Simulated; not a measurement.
**Data sheet: Al (DFT)**

Al:
```cif
data_Al4
_chemical_formula_sum 'Al4'
_space_group_name_H-M_alt 'Fm-3m'
_space_group_IT_number 225
_space_group_name_Hall '-F 4 2 3'
_cell_length_a 4.01397
_cell_length_b 4.01397
_cell_length_c 4.01397
_cell_angle_alpha 90.000
_cell_angle_beta 90.000
_cell_angle_gamma 90.000
loop_
_atom_site_label
_atom_site_type_symbol
_atom_site_symmetry_multiplicity
_atom_site_Wyckoff_symbol
_atom_site_fract_x
_atom_site_fract_y
_atom_site_fract_z
_atom_site_occupancy
Al1 Al 4 a 0.00000 0.00000 0.00000 1
```
(The calculation used a cell of 1 atom; values per cell refer to that cell.)

Space group Fm-3m (No. 225), fcc (Cu type); conventional cell a = b = c = 4.0140 Å, α = β = γ = 90.00°.

Method: the unnamed program at the PBEsol level (PAW). Structure relaxed to zero pressure with the same functional. Other levels are named where they apply.

### Cell and energy

- Volume per atom = 16.17 Å³
- Density = 2.77 g/cm³

### Electronic structure

- Electronic character: metallic (no gap)
- Density of states at the Fermi level: 0.38 states/eV per atom (mean over ±0.08 eV)

### Mechanics

* **Bulk modulus (Birch–Murnaghan fit)**: 82.5 GPa
* **Pressure derivative B′**: 4.6
* **Elastic constants (relaxed ions, GPa)**: C11 = 119, C12 = 64.1, C44 = 36.7
* **Mechanical stability**: stable (all eigenvalues of C positive)
* **Hill bulk and shear moduli**: 82.5 and 32.7 GPa
* **Young's modulus**: 86.8 GPa
* **Poisson's ratio**: 0.32
* **Debye temperature from the elastic constants**: 454 K

Measured values beside these (the calculation is for a static lattice, so differences also hold thermal and zero-point effects unless the basis says static lattice):

| quantity | measured | PBEsol | basis and source |
|---|---|---|---|
| a (Å) | 4.018 | 4.014 | static lattice; 0 K; static lattice: zero-point anharmonic expansion removed; as given in Daniel Mejia-Rodriguez, S. B. Trickey, Physical review. B. (2018), arXiv:1807.09216 |
| B₀ (GPa) | 80.8 | 82.5 | static lattice; 0 K; corrected for temperature and zero-point phonon effects; as given in H. Levämäki, M. P. J. Punkkinen, K. Kokko et al., Physical Review B (2014), arXiv:1402.3671 |
| C11 (GPa) | 114 | 119 | 0 K or low temperature; 0 K; low-temperature values given for 0 K; zero-point effects included; as given in Changle Li, Song Lu, Levente Vitos, Scripta Materialia (2021), arXiv:2102.01972 |
| C12 (GPa) | 61.9 | 64.1 | 0 K or low temperature; 0 K; low-temperature values given for 0 K; zero-point effects included; as given in Changle Li, Song Lu, Levente Vitos, Scripta Materialia (2021), arXiv:2102.01972 |
| C44 (GPa) | 31.6 | 36.7 | 0 K or low temperature; 0 K; low-temperature values given for 0 K; zero-point effects included; as given in Changle Li, Song Lu, Levente Vitos, Scripta Materialia (2021), arXiv:2102.01972 |

The PBEsol relaxation kept the symmetry of its start. As this level gives no gap, shear constants depend on the k-mesh and smearing (Fermi–Dirac, 0.1 eV here).

Potentials: the earlier of the program's two PAW sets. The files were generated under PBE; for other functionals the program regenerates the frozen cores, and for LDA and PBEsol the local potential too.
